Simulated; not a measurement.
Question: SnS in space group Pnma (No. 62; Sn on 4c, S on 4c) is relaxed with the unnamed program at the PBE+D3(BJ) level (PAW). What lattice parameters of the conventional cell result?

Answer: a = 11.161 Å, b = 3.999 Å, c = 4.262 Å.

Question: Give the free coordinates with the occupied sites.

Answer: In one choice of origin and axes:

```
atom  site  symmetry       x       y       z
----  ----  --------  ------  ------  ------
Sn      4c       .m.  0.1185  0.2500  0.1121
S       4c       .m.  0.3529  0.2500  0.0250
```

Question: Is it a metal or does it have a gap at this level?

Answer: A gap of 0.65 eV, indirect.

Measured, for comparison: gap (eV) 1.08 [compiled measured gap; temperature not stated; as given in Manish Kothakonda, Aaron D. Kaplan, Eric B. Isaacs et al., ACS Materials Au (2022), arXiv:2208.02841] against 0.65. The calculation is for a static lattice.

The cell was relaxed with PBE+D3(BJ) under the symmetry of its start. Scalar-relativistic: spin–orbit coupling is off unless named, which matters more the heavier the elements.

Potentials: the later of the program's two PAW sets.
